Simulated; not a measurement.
# SiN (doublet): trial inputs and their diagnosis at distance Si1–N2 = 2.443 Å, part 2 of 2

Gaussian basis; the settings change from run to run. The steps go on from the part before.

## (6) Try 5

The input, in.yaml:

```yaml
crystal:
  periodic: [false, false, false]
  atoms:
    - {symbol: Si, position_ang: [0.000000, 0.000000, 0.000000]}
    - {symbol: N, position_ang: [0.000000, 0.000000, 2.443000]}
basis:
  gaussian: {orbitals: def2-TZVPP}
magnetization: {spin_polarized: false, initial_magnetization: 1}
correlation: {method: ccsdtq, electrons: all}
```

Run with:

```bash
> dft run in.yaml --threads 1 --pin off --events-out ev --progress --plain --max-ram 2393MiB
```

Log:

```text
Functional definition: HF
  name "HF"
  cite "Fock, Z. Phys. 61, 126 (1930) doi:10.1007/BF01340294"
  parent pbe
  exchange = exact_x
  correlation = 0
801 factors; integrals over basis functions are off by at most 1.3e-7 eV
mean field evaluation 1: about -9328.9496 eV, gradient 4.1e1 eV
mean field evaluation 2: about -9328.9730 eV, gradient 4.2e1 eV
mean field evaluation 4: about -9335.4534 eV, gradient 9.6e0 eV
mean field evaluation 8: about -9336.4316 eV, gradient 2.6e0 eV
mean field evaluation 16: about -9336.4211 eV, gradient 3.7e0 eV
mean field evaluation 32: about -9336.1099 eV, gradient 6.8e0 eV
mean field evaluation 64: about -9335.6981 eV, gradient 1.2e-1 eV
mean field evaluation 96: about -9335.5917 eV, gradient 4.6e0 eV
mean field evaluation 128: about -9336.4612 eV, gradient 5.3e-1 eV
mean field evaluation 160: about -9336.4375 eV, gradient 1.1e-5 eV
mean field evaluation 192: about -9336.6115 eV, gradient 9.8e-2 eV
mean field evaluation 224: about -9336.5993 eV, gradient 2.0e-1 eV
mean field evaluation 256: about -9336.6020 eV, gradient 8.2e-1 eV
mean field evaluation 288: about -9335.7385 eV, gradient 8.0e0 eV
mean field evaluation 320: about -9336.6033 eV, gradient 1.1e0 eV
mean field evaluation 352: about -9331.0422 eV, gradient 2.7e1 eV
mean field evaluation 384: about -9333.3126 eV, gradient 1.1e1 eV
mean field evaluation 416: about -9335.2679 eV, gradient 1.4e-1 eV
mean field evaluation 448: about -9329.8945 eV, gradient 2.0e1 eV
mean field evaluation 480: about -9334.6880 eV, gradient 6.3e0 eV
mean field evaluation 512: about -9335.2751 eV, gradient 1.9e-1 eV
mean field evaluation 544: about -9335.2738 eV, gradient 1.3e-1 eV
mean field evaluation 576: about -9333.5866 eV, gradient 7.7e0 eV
mean field evaluation 608: about -9335.8356 eV, gradient 3.7e0 eV
mean field evaluation 640: about -9335.6986 eV, gradient 1.5e-3 eV
mean field evaluation 672: about -9336.8433 eV, gradient 1.5e-3 eV
mean field evaluation 704: about -9334.6976 eV, gradient 1.7e-1 eV
mean field evaluation 736: about -9335.2690 eV, gradient 2.1e-1 eV
mean field evaluation 768: about -9335.2746 eV, gradient 1.7e-1 eV
mean field evaluation 800: about -9335.2738 eV, gradient 1.3e-1 eV
mean field evaluation 832: about -9335.2711 eV, gradient 5.5e-2 eV
mean field evaluation 864: about -9334.6967 eV, gradient 5.6e-1 eV
mean field evaluation 896: about -9332.1242 eV, gradient 1.5e-2 eV
mean field evaluation 928: about -9334.1798 eV, gradient 1.1e-1 eV
mean field evaluation 960: about -9334.1813 eV, gradient 4.2e-3 eV
mean field evaluation 992: about -9334.3927 eV, gradient 6.1e-1 eV
mean field evaluation 1024: about -9333.0553 eV, gradient 1.5e1 eV
mean field evaluation 1056: about -9336.4172 eV, gradient 2.4e0 eV
mean field evaluation 1088: about -9336.8423 eV, gradient 1.9e-1 eV
mean field evaluation 1120: about -9334.2770 eV, gradient 4.0e-3 eV
mean field evaluation 1152: about -9334.1308 eV, gradient 1.6e0 eV
mean field evaluation 1184: about -9334.3959 eV, gradient 1.8e-3 eV
mean field evaluation 1216: about -9334.6980 eV, gradient 1.2e-1 eV
mean field evaluation 1248: about -9334.6983 eV, gradient 4.9e-4 eV
mean field evaluation 1280: about -9335.6986 eV, gradient 4.6e-3 eV
mean field evaluation 1312: about -9336.4269 eV, gradient 3.9e-1 eV
mean field evaluation 1344: about -9332.1242 eV, gradient 5.8e-3 eV
mean field evaluation 1376: about -9334.4073 eV, gradient 4.6e-4 eV
mean field evaluation 1408: about -9329.5297 eV, gradient 7.9e-4 eV
mean field evaluation 1440: about -9331.3964 eV, gradient 2.1e1 eV
mean field evaluation 1472: about -9336.4372 eV, gradient 1.4e-1 eV
mean field evaluation 1504: about -9335.2700 eV, gradient 6.7e-2 eV
mean field evaluation 1536: about -9335.2875 eV, gradient 4.2e-1 eV
mean field evaluation 1568: about -9335.2738 eV, gradient 1.3e-1 eV
mean field evaluation 1600: about -9336.8356 eV, gradient 9.7e-1 eV
mean field evaluation 1632: about -9334.6785 eV, gradient 8.1e-1 eV
mean field evaluation 1664: about -9333.9778 eV, gradient 1.5e1 eV
mean field evaluation 1696: about -9335.2661 eV, gradient 1.9e-1 eV
mean field evaluation 1728: about -9335.2711 eV, gradient 5.6e-2 eV
mean field evaluation 1760: about -9335.2907 eV, gradient 4.3e-1 eV
mean field evaluation 1792: about -9336.8432 eV, gradient 4.2e-2 eV
mean field evaluation 1824: about -9332.1242 eV, gradient 1.8e-2 eV
mean field evaluation 1856: about -9334.2755 eV, gradient 3.2e-1 eV
mean field evaluation 1888: about -9334.1523 eV, gradient 8.6e-1 eV
mean field evaluation 1920: about -9334.7061 eV, gradient 1.2e0 eV
mean field evaluation 1952: about -9331.8169 eV, gradient 2.0e1 eV
mean field evaluation 1984: about -9334.4616 eV, gradient 8.2e0 eV
mean field evaluation 2016: about -9334.3549 eV, gradient 4.9e-1 eV
mean field -9336.84325618 eV, -343.1226609251 hartree, gradient 5.0e-6 eV, S^2 0.750000; 25 other end points of the search recorded, 0 dependent functions left out
mean field evaluation 2048: about -9340.3300 eV, gradient 5.2e-1 eV
mean field evaluation 2080: about -9336.6240 eV, gradient 3.4e0 eV
mean field evaluation 2112: about -9340.3441 eV, gradient 1.3e0 eV
mean field evaluation 2144: about -9340.4048 eV, gradient 3.2e-5 eV
mean field evaluation 2176: about -9336.6605 eV, gradient 9.0e-3 eV
mean field evaluation 2208: about -9338.9217 eV, gradient 2.9e-1 eV
mean field evaluation 2240: about -9338.9375 eV, gradient 2.9e-1 eV
mean field evaluation 2272: about -9340.3574 eV, gradient 2.4e-1 eV
mean field evaluation 2304: about -9340.3319 eV, gradient 9.2e-5 eV
mean field evaluation 2336: about -9335.1056 eV, gradient 1.6e1 eV
mean field evaluation 2368: about -9338.9386 eV, gradient 2.3e0 eV
mean field evaluation 2400: about -9340.2827 eV, gradient 4.2e-1 eV
mean field evaluation 2432: about -9334.6540 eV, gradient 2.8e-6 eV
determinant -9336.84325618 eV, -343.1226609251 hartree, with singles and doubles -9349.03208836 eV, -343.5705922458 hartree
determinant -9336.61150093 eV, -343.1141440767 hartree, with singles and doubles -9350.00760200 eV, -343.6064417106 hartree
determinant -9336.46596707 eV, -343.1087958059 hartree, with singles and doubles -9348.33806458 eV, -343.5450873423 hartree
determinant -9336.43746876 eV, -343.1077485124 hartree, with singles and doubles -9349.71751059 eV, -343.5957810481 hartree
determinant -9335.98703582 eV, -343.0911954072 hartree, with singles and doubles -9349.08413538 eV, -343.5725049386 hartree
determinant -9335.69856988 eV, -343.0805944794 hartree, with singles and doubles -9348.79061979 eV, -343.5617184394 hartree
determinant -9334.69832812 eV, -343.0438362728 hartree, with singles and doubles -9346.35562729 eV, -343.4722341155 hartree
determinant -9334.65397867 eV, -343.0422064605 hartree, with singles and doubles -9348.07621287 eV, -343.5354644692 hartree
determinant -9334.40727551 eV, -343.0331402867 hartree, with singles and doubles -9346.73139310 eV, -343.4860432543 hartree
determinant -9334.39590628 eV, -343.0327224748 hartree, with singles and doubles -9345.68648383 eV, -343.4476435471 hartree
determinant -9334.29062260 eV, -343.0288533711 hartree, with singles and doubles -9347.64748307 eV, -343.5197089399 hartree
determinant -9334.27703071 eV, -343.0283538785 hartree, with singles and doubles -9345.48139382 eV, -343.4401066282 hartree
determinant -9334.18125044 eV, -343.0248340182 hartree, with singles and doubles -9346.27470606 eV, -343.4692603153 hartree
Error: SIGTERM received: run cancelled behind 2458 evaluations of the mean field
```

Wall time 82 s (1 thread of Arm Neoverse V1, shared host).

Diagnosis: The run was cut at its time limit. The job is too large for the time given. Cure: a smaller basis or space, or a lower level; a longer limit helps only where the log shows it near its end.

## (7) Summary

What follows sums up all 2 parts.

```tsv
try	level	ended	cause	time
1	CASSCF(1,2)/cc-pVDZ	stopped by an error	3 states are sought, and the space of determinants holds 2 states of this symmetry and spin	1.9 s
2	MRCISD+Q(3,3)/6-31G*	refused	an active space is asked on unrestricted orbitals	0.03 s
3	BCCD(T) on ROHF/def2-SVPD	converged	one atom lies on top of another	3.9 s
4	CCSDTQ on ROHF/def2-TZVPP	cut at its time limit	the job is too large for the time given	82 s
5	CCSDTQ on ROHF/def2-TZVPP	cut at its time limit	the job is too large for the time given	82 s
```

1 stopped by an error, 1 refused, 1 converged, 2 cut at its time limit. The input that converges on a wrong geometry or spin is the dangerous one: no error points at it, so geometry and ⟨S²⟩ have to be checked.
